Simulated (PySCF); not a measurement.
# OF2 (oxygen difluoride) at TPSS/cc-pVTZ

Aim: the vertical ionisation energy of OF2 (oxygen difluoride) at TPSS/cc-pVTZ, from 2 runs. 

Program for the calculation: PySCF 2.14.0.

1 further run of the same task is left out (set aside as unsound or not needed).

**Measured values to compare with.**

From NIST CCCBDB, for the gas: dipole moment 0.3 D.

The results are compared with them further down.

## (1) Starting point

The species is OF2 (3 atoms), meant as a singlet with charge 0. SMILES: `FOF`. The shape is that of a PBE0-D4/def2-TZVP optimisation.

Bond lengths: F1–O2 1.381 Å, O2–F3 1.381 Å. Angles: F1–O2–F3 103.9°.

## (2) A single-point energy at TPSS/cc-pVTZ

Input file input.py:

```python
from pyscf import gto, dft

mol = gto.Mole()
mol.atom = '''
F      0.953290    -0.339960     0.488270
O      0.000520     0.563910     0.062040
F     -0.953810    -0.223960    -0.550310
'''
mol.max_memory = 1860
mol.verbose = 3
mol.spin = 0
mol.basis = 'cc-pvtz'
mol.build()

myscf = dft.RKS(mol)
myscf.xc = 'tpss'
myscf.grids.level = 5
myscf.conv_tol = 1e-10
myscf.kernel()
if not myscf.converged:
    myscf = myscf.newton().run(myscf.mo_coeff, myscf.mo_occ)

e_tot = myscf.e_tot
print('E = %.10f Eh' % e_tot)
```

Run with:

```
$ OMP_NUM_THREADS=1 python input.py
```

Log:

```text
converged SCF energy = -274.803558482661
E = -274.8035584827 Eh
```

Run time: 18 s. Hardware: 1 thread of Arm Neoverse V1, shared host; peak memory 0.46 GiB.

## (3) The doublet cation at the same level

Input file calc.py:

```python
from pyscf import gto, dft

mol = gto.M(
    atom='''
F      0.953290    -0.339960     0.488270
O      0.000520     0.563910     0.062040
F     -0.953810    -0.223960    -0.550310
''',
    max_memory=1860,
    basis='cc-pvtz',
    spin=1,
    charge=1,
    verbose=4,
)

myscf = dft.UKS(mol)
myscf.xc = 'tpss'
myscf.grids.level = 5
myscf.conv_tol = 1e-10
myscf.kernel()
if not myscf.converged:
    myscf = myscf.newton().run(myscf.mo_coeff, myscf.mo_occ)

e_final = myscf.e_tot
print(f'total energy: {e_final:.8f} hartree')
```

Run with:

```
$ OMP_NUM_THREADS=1 python calc.py
```

Log:

```text
PySCF version 2.14.0

[INPUT] num. atoms = 3
[INPUT] num. electrons = 25
[INPUT] charge = 1
[INPUT] spin (= nelec alpha-beta = 2S) = 1
[INPUT] symmetry False subgroup None
[INPUT] Mole.unit = angstrom
[INPUT] Symbol           X                Y                Z      unit          X                Y                Z       unit  Magmom
[INPUT]  1 F      0.953290000000  -0.339960000000   0.488270000000 AA    1.801457017287  -0.642431293307   0.922696574841 Bohr   0.0
[INPUT]  2 O      0.000520000000   0.563910000000   0.062040000000 AA    0.000982657585   1.065635458903   0.117238608768 Bohr   0.0
[INPUT]  3 F     -0.953810000000  -0.223960000000  -0.550310000000 AA   -1.802439674871  -0.423223062858  -1.039935183609 Bohr   0.0

nuclear repulsion = 74.8993263643991
number of shells = 27
number of NR pGTOs = 126
number of NR cGTOs = 90
basis = cc-pvtz
ecp = {}

******** <class 'pyscf.dft.uks.UKS'> ********
method = UKS
initial guess = minao
damping factor = 0
level_shift factor = 0
DIIS = <class 'pyscf.scf.diis.CDIIS'>
diis_start_cycle = 1
diis_space = 8
diis_damp = 0
SCF conv_tol = 1e-10
SCF conv_tol_grad = None
SCF max_cycles = 50
direct_scf = True
direct_scf_tol = 1e-13
number electrons alpha = 13  beta = 12
XC library pyscf.dft.libxc version 7.0.0
    S. Lehtola, C. Steigemann, M. J.T. Oliveira, and M. A.L. Marques.,  SoftwareX 7, 1–5 (2018)
XC functionals = tpss
    J. Tao, J. P. Perdew, V. N. Staroverov, and G. E. Scuseria.,  Phys. Rev. Lett. 91, 146401 (2003)
    J. Tao, J. P. Perdew, V. N. Staroverov, and G. E. Scuseria.,  Phys. Rev. Lett. 91, 146401 (2003)
radial grids:
    Treutler-Ahlrichs [JCP 102, 346 (1995); DOI:10.1063/1.469408] (M4) radial grids

becke partition: Becke, JCP 88, 2547 (1988); DOI:10.1063/1.454033
pruning grids: <function nwchem_prune>
grids dens level: 5
symmetrized grids: False
atomic radii adjust function: <function treutler_atomic_radii_adjust>
small_rho_cutoff = 0
Set gradient conv threshold to 1e-05
tot grids = 130736
init E= -275.100778856979
[... the frontier-level lines of each cycle are left out ...]

cycle= 1 E= -274.187302007743  delta_E= 0.913  |g|= 0.656  |ddm|= 1.09
cycle= 2 E= -272.833254784516  delta_E= 1.35  |g|= 2.13  |ddm|= 0.984
cycle= 3 E= -274.328689293452  delta_E= -1.5  |g|= 0.236  |ddm|= 0.78
cycle= 4 E= -274.341792541626  delta_E= -0.0131  |g|= 0.0852  |ddm|= 0.115
cycle= 5 E= -274.343851089984  delta_E= -0.00206  |g|= 0.0065  |ddm|= 0.0301
cycle= 6 E= -274.343820710328  delta_E= 3.04e-05  |g|= 0.011  |ddm|= 0.00682
cycle= 7 E= -274.343862203202  delta_E= -4.15e-05  |g|= 0.00265  |ddm|= 0.00625
cycle= 8 E= -274.343864773454  delta_E= -2.57e-06  |g|= 0.000207  |ddm|= 0.00131
cycle= 9 E= -274.343864825014  delta_E= -5.16e-08  |g|= 0.000127  |ddm|= 0.000281
cycle= 10 E= -274.343864839112  delta_E= -1.41e-08  |g|= 2.47e-05  |ddm|= 0.000165
cycle= 11 E= -274.34386483976  delta_E= -6.48e-10  |g|= 1.6e-05  |ddm|= 4.91e-05
cycle= 12 E= -274.343864839847  delta_E= -8.68e-11  |g|= 1.76e-06  |ddm|= 6.1e-06
Extra cycle  E= -274.343864839835  delta_E= 1.21e-11  |g|= 6.08e-06  |ddm|= 2.72e-06
converged SCF energy = -274.343864839835  <S^2> = 0.75204786  2S+1 = 2.0020468
total energy: -274.34386484 hartree
```

Wall time 40 s (1 thread of Arm Neoverse V1, shared host); peak memory 0.49 GiB.

## (4) What came out

Level: TPSS/cc-pVTZ.

| quantity | value |
| --- | --- |
| singlet OF2: total energy | -274.80356 Eh |
| singlet OF2: dipole moment | 0.24 D |
| singlet OF2: HOMO energy | -7.47 eV |
| singlet OF2: LUMO energy | -3.20 eV |
| singlet OF2: HOMO–LUMO gap | 4.28 eV |
| doublet cation: total energy | -274.34386 Eh |
| doublet cation: HOMO energy (highest over α and β) | -19.56 eV |
| doublet cation: LUMO energy (lowest over α and β) | -17.54 eV |
| doublet cation: ⟨S²⟩ | 0.752 |
| vertical ionisation energy (to the doublet cation) | 12.509 eV |

**Reading.** The vertical ionisation energy comes to 12.51 eV (288 kcal/mol). −ε(HOMO) before ionisation, 7.47 eV, is 5.03 eV below this ionisation energy. At TPSS/cc-pVTZ: Experiment gives 0.30 D for the dipole moment (NIST CCCBDB), so the computed value is 0.06 D (21 %) too low. Mulliken charges (doublet cation) run from +0.25 on F1 to +0.50 on O2.
